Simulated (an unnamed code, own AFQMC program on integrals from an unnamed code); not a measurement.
# Si₂N (quartet): quantum Monte Carlo beside coupled cluster at angle Si1–N2–Si3 = 138.5°, cc-pVDZ

How near does AFQMC come to the top of the ladder for Si₂N (quartet)?

The runs use the unnamed code, Gaussian basis, and an in-house AFQMC program on its integrals; all values are calculated; cc-pVDZ, frozen cores.

To be run: PBE (unrestricted); r2SCAN (unrestricted); PBE0 (unrestricted); B3LYP (unrestricted); wB97M-V (unrestricted); B2PLYP (unrestricted); CCSD(T) on UHF; CCSDT(Q) on UHF; Phaseless AFQMC, single-determinant trial on UHF; Free-projection AFQMC, CISD trial on UHF.

2 further runs of the same task are left out: 2 that didn't finish. Runs told in other sessions of the task aren't counted.

## Step 1: What is computed

The geometry derives from a PBE0/def2-TZVP stationary point (not a proven minimum). One angle is set to the value named; bond lengths are kept.

3 atoms, charge 0, spin multiplicity 4.

Atoms are counted from 1 here; the program's logs count them from 0.

Bond lengths: Si1–N2 1.661 Å, N2–Si3 1.597 Å. Angles: Si1–N2–Si3 138.5°.

## Step 2: PBE (unrestricted)

in.yaml reads:

```yaml
crystal:
  periodic: [false, false, false]
  atoms:
    - {symbol: Si, position_ang: [0.126521, 0.000000, 1.529439]}
    - {symbol: N, position_ang: [-0.461992, 0.000000, -0.023914]}
    - {symbol: Si, position_ang: [0.103882, 0.000000, -1.517512]}
basis:
  gaussian: {orbitals: cc-pVDZ}
magnetization: {spin_polarized: true, initial_magnetization: 3}
hamiltonian: {xc: {name: PBE}}
output: {orbitals: {seedname: orbitals}}
```

Launch:

```console
$ dft run in.yaml --threads 1 --pin off --events-out ev --progress --plain --max-ram 1382MiB
```

What it wrote:

```text
Functional definition: PBE
  name "PBE"
  cite "Perdew, Burke & Ernzerhof, Phys. Rev. Lett. 77, 3865 (1996) doi:10.1103/PhysRevLett.77.3865"
  parent pbe
  parameter kappa = 0.804
  parameter beta = 0.06672455060314922
  exchange = pbe_x(kappa = kappa, mu = beta*pi^2/3)
  correlation = pbe_c(beta = beta)
506 factors; integrals over basis functions are off by at most 6.0e-4 eV
mean field evaluation 1: about -17217.6802 eV, gradient 5.3e1 eV
mean field evaluation 2: about -17099.7611 eV, gradient 1.2e2 eV
mean field evaluation 4: about -17204.8273 eV, gradient 4.4e1 eV
mean field evaluation 8: about -17230.4693 eV, gradient 3.2e0 eV
mean field evaluation 16: about -17230.5860 eV, gradient 3.0e-3 eV
mean field evaluation 32: about -17229.9085 eV, gradient 1.5e0 eV
mean field evaluation 64: about -17229.5908 eV, gradient 3.1e0 eV
mean field evaluation 96: about -17228.3964 eV, gradient 9.2e0 eV
mean field evaluation 128: about -17229.9730 eV, gradient 1.5e0 eV
mean field -17230.58598561 eV, -633.2123556607 hartree, gradient 2.1e-5 eV, S^2 3.767681; 10 other end points of the search recorded, 0 dependent functions left out
reference -17230.58601677 eV, -633.2123568055 hartree; 19, 16 occupied and 31, 34 virtual orbitals, 506 factors
Total energy: -17230.58601677 eV, -633.2123568055 hartree
```

It took 7 s on 1 thread of Intel Xeon Platinum 8488C (Sapphire Rapids), shared host.

From the report: ⟨S²⟩ of the determinant 3.768 (pure quartet: 3.75).

## Step 3: r2SCAN (unrestricted)

Edit in.yaml of step 2 so:

```diff
@@ -9,3 +9,2 @@
 magnetization: {spin_polarized: true, initial_magnetization: 3}
-hamiltonian: {xc: {name: PBE}}
-output: {orbitals: {seedname: orbitals}}
+hamiltonian: {xc: {name: r2SCAN}}
```

Launched as before.

What it wrote:

```text
Functional definition: r2SCAN
  name "r2SCAN"
  cite "Furness, Kaplan, Ning, Perdew & Sun, J. Phys. Chem. Lett. 11, 8208 (2020) doi:10.1021/acs.jpclett.0c02405"
  cite "Furness, Kaplan, Ning, Perdew & Sun, J. Phys. Chem. Lett. 11, 9248 (2020) doi:10.1021/acs.jpclett.0c03077"
  parent r2scan
  parameter k0 = 0.174
  parameter k1 = 0.065
  parameter a1 = 4.9479
  exchange = r2scan_x(k0 = k0, k1 = k1, a1 = a1)
  correlation = r2scan_c
506 factors; integrals over basis functions are off by at most 6.0e-4 eV
mean field evaluation 1: about -17227.0360 eV, gradient 4.8e1 eV
mean field evaluation 2: about -17129.6021 eV, gradient 1.1e2 eV
mean field evaluation 4: about -17216.9342 eV, gradient 4.0e1 eV
mean field evaluation 8: about -17237.8937 eV, gradient 2.0e0 eV
mean field evaluation 16: about -17237.9999 eV, gradient 2.6e-3 eV
mean field evaluation 32: about -17237.8832 eV, gradient 2.4e0 eV
mean field evaluation 64: about -17237.8864 eV, gradient 3.2e-5 eV
mean field evaluation 96: about -17236.5491 eV, gradient 2.3e-2 eV
mean field -17237.99985784 eV, -633.4848104398 hartree, gradient 4.3e-5 eV, S^2 3.774464; 9 other end points of the search recorded, 0 dependent functions left out
reference -17237.99986798 eV, -633.4848108122 hartree; 19, 16 occupied and 31, 34 virtual orbitals, 506 factors
Total energy: -17237.99986798 eV, -633.4848108122 hartree
```

Run time: 14 s. Hardware: 1 thread of Intel Xeon Platinum 8488C (Sapphire Rapids), shared host.

From the report: ⟨S²⟩ of the determinant 3.774 (pure quartet: 3.75).

## Step 4: PBE0 (unrestricted)

Edit in.yaml of step 3 so:

```diff
@@ -9,2 +9,3 @@
 magnetization: {spin_polarized: true, initial_magnetization: 3}
-hamiltonian: {xc: {name: r2SCAN}}
+hamiltonian: {xc: {name: PBE0}}
+output: {orbitals: {seedname: orbitals}}
```

Launched as before.

What it wrote:

```text
Functional definition: PBE0
  name "PBE0"
  cite "Adamo & Barone, J. Chem. Phys. 110, 6158 (1999) doi:10.1063/1.478522"
  cite "Perdew, Burke & Ernzerhof, Phys. Rev. Lett. 77, 3865 (1996) doi:10.1103/PhysRevLett.77.3865"
  parent pbe
  parameter a = 0.25
  parameter kappa = 0.804
  parameter beta = 0.06672455060314922
  exchange = (1 - a)*pbe_x(kappa = kappa, mu = beta*pi^2/3) + a*exact_x
  correlation = pbe_c(beta = beta)
506 factors; integrals over basis functions are off by at most 6.0e-4 eV
mean field evaluation 1: about -17222.4242 eV, gradient 4.3e1 eV
mean field evaluation 2: about -17155.1906 eV, gradient 1.0e2 eV
mean field evaluation 4: about -17227.2745 eV, gradient 2.0e1 eV
mean field evaluation 8: about -17231.6093 eV, gradient 5.1e-1 eV
mean field evaluation 16: about -17231.6906 eV, gradient 4.7e-3 eV
mean field evaluation 32: about -17231.6906 eV, gradient 4.0e-5 eV
mean field -17231.69058178 eV, -633.2529488211 hartree, gradient 4.0e-5 eV, S^2 3.772236; 2 other end points of the search recorded, 0 dependent functions left out
reference -17231.69060465 eV, -633.2529496614 hartree; 19, 16 occupied and 31, 34 virtual orbitals, 506 factors
Total energy: -17231.69060465 eV, -633.2529496614 hartree
```

Run time: 1.6 s. Hardware: 1 thread of Intel Xeon Platinum 8488C (Sapphire Rapids), shared host.

From the report: ⟨S²⟩ of the determinant 3.772 (pure quartet: 3.75).

## Step 5: B3LYP (unrestricted)

Edit in.yaml of step 4 so:

```diff
@@ -9,3 +9,2 @@
 magnetization: {spin_polarized: true, initial_magnetization: 3}
-hamiltonian: {xc: {name: PBE0}}
-output: {orbitals: {seedname: orbitals}}
+hamiltonian: {xc: {name: B3LYP}}
```

The command is unchanged.

What it wrote:

```text
Functional definition: B3LYP
  name "B3LYP"
  cite "Stephens, Devlin, Chabalowski & Frisch, J. Phys. Chem. 98, 11623 (1994) doi:10.1021/j100096a001"
  cite "Becke, Phys. Rev. A 38, 3098 (1988) doi:10.1103/PhysRevA.38.3098"
  cite "Lee, Yang & Parr, Phys. Rev. B 37, 785 (1988) doi:10.1103/PhysRevB.37.785"
  cite "Vosko, Wilk & Nusair, Can. J. Phys. 58, 1200 (1980) doi:10.1139/p80-159"
  parameter a0 = 0.2
  parameter ax = 0.72
  parameter ac = 0.81
  exchange = (1 - a0 - ax)*slater_x + ax*b88_x + a0*exact_x
  correlation = (1 - ac)*vwn_rpa_c + ac*lyp_c
506 factors; integrals over basis functions are off by at most 6.0e-4 eV
mean field evaluation 1: about -17229.9759 eV, gradient 4.7e1 eV
mean field evaluation 2: about -17144.9065 eV, gradient 1.1e2 eV
mean field evaluation 4: about -17231.0259 eV, gradient 3.0e1 eV
mean field evaluation 8: about -17240.7914 eV, gradient 7.0e-1 eV
mean field evaluation 16: about -17240.8753 eV, gradient 1.1e-2 eV
mean field evaluation 32: about -17240.7423 eV, gradient 3.2e-1 eV
mean field -17240.87531362 eV, -633.5904814905 hartree, gradient 2.8e-5 eV, S^2 3.766234; 4 other end points of the search recorded, 0 dependent functions left out
reference -17240.87550987 eV, -633.5904887025 hartree; 19, 16 occupied and 31, 34 virtual orbitals, 506 factors
Total energy: -17240.87550987 eV, -633.5904887025 hartree
```

Wall time 2 s (1 thread of Intel Xeon Platinum 8488C (Sapphire Rapids), shared host).

From the report: ⟨S²⟩ of the determinant 3.766 (pure quartet: 3.75).

## Step 6: wB97M-V (unrestricted)

Edit in.yaml of step 5 so:

```diff
@@ -9,2 +9,3 @@
 magnetization: {spin_polarized: true, initial_magnetization: 3}
-hamiltonian: {xc: {name: B3LYP}}
+hamiltonian: {xc: {name: wB97M-V}}
+output: {orbitals: {seedname: orbitals}}
```

The command is unchanged.

What it wrote:

```text
Functional definition: wB97M-V
  name "wB97M-V"
  cite "Mardirossian & Head-Gordon, J. Chem. Phys. 144, 214110 (2016) doi:10.1063/1.4952647"
  cite "Becke, J. Chem. Phys. 107, 8554 (1997) doi:10.1063/1.475007"
  cite "Vydrov & Van Voorhis, J. Chem. Phys. 133, 244103 (2010) doi:10.1063/1.3521275"
  # Of w^i u^j: cxij and so on, Table III.
  parameter omega = 0.3/bohr
  parameter cx = 0.15
  parameter cx01 = 1.007
  parameter cx10 = 0.259
  parameter css00 = 0.443
  parameter css04 = -1.437
  parameter css10 = -4.535
  parameter css20 = -3.390
  parameter css43 = 4.278
  parameter cos00 = 1.000
  parameter cos10 = 1.358
  parameter cos20 = 2.924
  parameter cos21 = -8.812
  parameter cos60 = -1.390
  parameter cos61 = 9.142
  parameter b = 6.0
  parameter c = 0.01
  gx(w, u) = 1 - cx + cx01*u + cx10*w
  gss(w, u) = css00 + css04*u^4 + css10*w + css20*w^2 + css43*w^4*u^3
  gos(w, u) = cos00 + cos10*w + (cos20 + cos21*u)*w^2 + (cos60 + cos61*u)*w^6
  exchange = spin_sum(e_x_unif_sr(omega)*gx(b97_w, b97_u_x)) + cx*exact_x_sr(omega) + exact_x_lr(omega)
  correlation = spin_sum(e_c_pw_mod_same_spin*gss(b97_w, b97_u_same))
      + integral(e_c_pw_mod_opposite_spin*gos(b97_w_opposite, b97_u_opposite)) + vv10(b, c)
506 factors; integrals over basis functions are off by at most 6.0e-4 eV
156 factors; integrals over basis functions are off by at most 1.4e-5 eV
mean field evaluation 1: about -17231.2024 eV, gradient 3.6e1 eV
mean field evaluation 2: about -17216.9085 eV, gradient 6.4e1 eV
mean field evaluation 4: about -17237.9111 eV, gradient 1.9e0 eV
mean field evaluation 8: about -17238.3738 eV, gradient 4.9e-1 eV
mean field evaluation 16: about -17238.4512 eV, gradient 1.3e-2 eV
mean field evaluation 32: about -17238.4512 eV, gradient 2.1e-5 eV
mean field -17238.45118951 eV, -633.5013965724 hartree, gradient 2.1e-5 eV, S^2 3.763260; 4 other end points of the search recorded, 0 dependent functions left out
reference -17238.45122019 eV, -633.5013977001 hartree; 19, 16 occupied and 31, 34 virtual orbitals, 506 factors
Total energy: -17238.45122019 eV, -633.5013977001 hartree
```

Wall time 6.5 s (1 thread of Intel Xeon Platinum 8488C (Sapphire Rapids), shared host).

From the report: ⟨S²⟩ of the determinant 3.763 (pure quartet: 3.75).

## Step 7: B2PLYP (unrestricted)

Edit in.yaml of step 6 so:

```diff
@@ -9,3 +9,3 @@
 magnetization: {spin_polarized: true, initial_magnetization: 3}
-hamiltonian: {xc: {name: wB97M-V}}
-output: {orbitals: {seedname: orbitals}}
+hamiltonian: {xc: {name: B2PLYP}}
+correlation: {electrons: outside_noble_gas}
```

Launched as before.

What it wrote:

```text
Functional definition: B2PLYP
  name "B2PLYP"
  cite "Grimme, J. Chem. Phys. 124, 034108 (2006) doi:10.1063/1.2148954"
  cite "Becke, Phys. Rev. A 38, 3098 (1988) doi:10.1103/PhysRevA.38.3098"
  cite "Lee, Yang & Parr, Phys. Rev. B 37, 785 (1988) doi:10.1103/PhysRevB.37.785"
  parameter a = 0.53
  parameter c = 0.27
  exchange = (1 - a)*b88_x + a*exact_x
  correlation = (1 - c)*lyp_c + c*(mp2_os + mp2_ss)
506 factors; integrals over basis functions are off by at most 6.0e-4 eV
mean field evaluation 1: about -17221.8296 eV, gradient 3.6e1 eV
mean field evaluation 2: about -17221.9653 eV, gradient 3.6e1 eV
mean field evaluation 4: about -17228.4506 eV, gradient 3.8e0 eV
mean field evaluation 8: about -17229.0531 eV, gradient 7.7e-1 eV
mean field evaluation 16: about -17229.1240 eV, gradient 3.5e-2 eV
mean field evaluation 32: about -17229.1241 eV, gradient 5.9e-6 eV
mean field evaluation 64: about -17227.0199 eV, gradient 3.5e0 eV
mean field evaluation 96: about -17228.2592 eV, gradient 3.3e0 eV
mean field -17229.12410431 eV, -633.1586325137 hartree, gradient 6.0e-6 eV, S^2 3.779674; 7 other end points of the search recorded, 0 dependent functions left out
11 core orbitals not correlated: weight in the atoms' cores, before any rotation towards them, 1.000 or more for the frozen orbitals, at most 0.000 for the correlated occupied ones
reference -17229.12422702 eV, -633.1586370233 hartree; 8, 5 occupied and 31, 34 virtual orbitals, 506 factors
second order -10.18425096 eV of doubles, -0.00000000 eV of singles
Total energy: -17231.87397478 eV, -633.2596883896 hartree
```

It took 7 s on 1 thread of Intel Xeon Platinum 8488C (Sapphire Rapids), shared host.

From the report: ⟨S²⟩ of the determinant 3.780 (pure quartet: 3.75).

## Step 8: CCSD(T) on UHF

Edit in.yaml of step 7 so:

```diff
@@ -9,3 +9,2 @@
 magnetization: {spin_polarized: true, initial_magnetization: 3}
-hamiltonian: {xc: {name: B2PLYP}}
-correlation: {electrons: outside_noble_gas}
+correlation: {method: ccsd_t, electrons: outside_noble_gas, hamiltonian_folder: ham}
```

Launched as before.

What it wrote:

```text
Functional definition: HF
  name "HF"
  cite "Fock, Z. Phys. 61, 126 (1930) doi:10.1007/BF01340294"
  parent pbe
  exchange = exact_x
  correlation = 0
506 factors; integrals over basis functions are off by at most 6.0e-4 eV
mean field evaluation 1: about -17197.1494 eV, gradient 2.4e1 eV
mean field evaluation 2: about -17197.1565 eV, gradient 2.4e1 eV
mean field evaluation 4: about -17200.9176 eV, gradient 3.7e0 eV
mean field evaluation 8: about -17202.3181 eV, gradient 1.3e0 eV
mean field evaluation 16: about -17202.4097 eV, gradient 2.4e-6 eV
mean field evaluation 32: about -17201.2212 eV, gradient 2.4e-3 eV
mean field evaluation 64: about -17201.3533 eV, gradient 3.2e-1 eV
mean field evaluation 96: about -17201.2760 eV, gradient 3.8e-1 eV
mean field evaluation 128: about -17201.2253 eV, gradient 4.4e-1 eV
mean field evaluation 160: about -17201.4641 eV, gradient 9.0e-2 eV
mean field evaluation 192: about -17202.1713 eV, gradient 1.4e0 eV
mean field evaluation 224: about -17201.2450 eV, gradient 5.2e-5 eV
mean field evaluation 256: about -17201.3464 eV, gradient 1.5e-5 eV
mean field evaluation 288: about -17200.8453 eV, gradient 1.1e-3 eV
mean field evaluation 320: about -17201.2490 eV, gradient 5.7e-1 eV
mean field evaluation 352: about -17201.2450 eV, gradient 6.0e-4 eV
mean field evaluation 384: about -17202.1509 eV, gradient 4.3e-2 eV
mean field evaluation 416: about -17201.1595 eV, gradient 5.5e-4 eV
mean field evaluation 448: about -17200.5159 eV, gradient 3.3e0 eV
mean field evaluation 480: about -17200.7933 eV, gradient 1.9e0 eV
mean field evaluation 512: about -17200.9113 eV, gradient 6.6e-1 eV
mean field evaluation 544: about -17201.0810 eV, gradient 4.0e-1 eV
mean field evaluation 576: about -17201.0526 eV, gradient 4.2e-1 eV
mean field evaluation 608: about -17201.2842 eV, gradient 5.9e-1 eV
mean field evaluation 640: about -17200.5801 eV, gradient 2.5e-1 eV
mean field evaluation 672: about -17200.6458 eV, gradient 3.7e-1 eV
mean field evaluation 704: about -17200.6732 eV, gradient 6.0e-1 eV
mean field evaluation 736: about -17200.6541 eV, gradient 1.6e-1 eV
mean field evaluation 768: about -17200.7718 eV, gradient 2.8e-2 eV
mean field evaluation 800: about -17199.5620 eV, gradient 2.3e0 eV
mean field evaluation 832: about -17201.0921 eV, gradient 3.7e-1 eV
mean field evaluation 864: about -17198.9267 eV, gradient 8.9e0 eV
mean field evaluation 896: about -17200.8378 eV, gradient 4.0e-2 eV
mean field -17202.40970581 eV, -632.1768964764 hartree, gradient 3.3e-6 eV, S^2 3.839347; 24 other end points of the search recorded, 0 dependent functions left out
determinant -17202.40970581 eV, -632.1768964764 hartree, with singles and doubles -17210.56934443 eV, -632.4767576648 hartree
determinant -17202.15108331 eV, -632.1673922748 hartree, with singles and doubles -17210.34478404 eV, -632.4685052228 hartree
determinant -17201.47365994 eV, -632.1424974250 hartree, with singles and doubles -17209.11821376 eV, -632.4234295966 hartree
determinant -17201.34635131 eV, -632.1378189193 hartree, with singles and doubles -17208.85007805 eV, -632.4135757906 hartree
determinant -17201.28720062 eV, -632.1356451714 hartree, with singles and doubles -17209.07445939 eV, -632.4218216531 hartree
determinant -17201.24503262 eV, -632.1340955261 hartree, with singles and doubles -17208.89705495 eV, -632.4153021600 hartree
determinant -17201.22110609 eV, -632.1332162422 hartree, with singles and doubles -17208.85720429 eV, -632.4138376753 hartree
determinant -17201.15953317 eV, -632.1309534794 hartree, with singles and doubles -17209.77626496 eV, -632.4476125321 hartree
determinant -17201.04241411 eV, -632.1266494333 hartree, with singles and doubles -17209.73879552 eV, -632.4462355555 hartree
determinant -17200.99733747 eV, -632.1249928973 hartree, with singles and doubles -17209.79165854 eV, -632.4481782354 hartree
determinant -17200.84529946 eV, -632.1194056034 hartree, with singles and doubles -17208.40985899 eV, -632.3973980389 hartree
determinant -17200.78592990 eV, -632.1172238123 hartree, with singles and doubles -17208.79112152 eV, -632.4114091784 hartree
determinant -17199.79344431 eV, -632.0807506398 hartree, with singles and doubles -17208.26999291 eV, -632.3922580550 hartree
determinant -17202.40970581 eV, -632.1768964764 hartree, with singles and doubles -17210.57687189 eV, -632.4770342940 hartree
determinant -17202.15108331 eV, -632.1673922748 hartree, with singles and doubles -17210.36023364 eV, -632.4690729851 hartree
11 core orbitals not correlated: weight in the atoms' cores, before any rotation towards them, 1.000 or more for the frozen orbitals, at most 0.000 for the correlated occupied ones
reference -17202.40970581 eV, -632.1768964764 hartree; 8, 5 occupied and 31, 34 virtual orbitals, 506 factors
second order -7.55260082 eV of doubles, -0.00000000 eV of singles
cycle   1  -8.16716866 eV  change   -2.6e-6 eV  update   4.0e-6
perturbative correction -0.42122165 eV, -0.0154796102 hartree
Total energy: -17210.99809612 eV, -632.4925139988 hartree
```

Wall time 20 s (1 thread of Intel Xeon Platinum 8488C (Sapphire Rapids), shared host).

From the report: ⟨S²⟩ of the determinant 3.839 (pure quartet: 3.75); correlation -8.5884 eV; T1 0.044; largest double amplitude 0.07.

This run also writes the integrals to the folder ham.

[end of part 1 of 2]
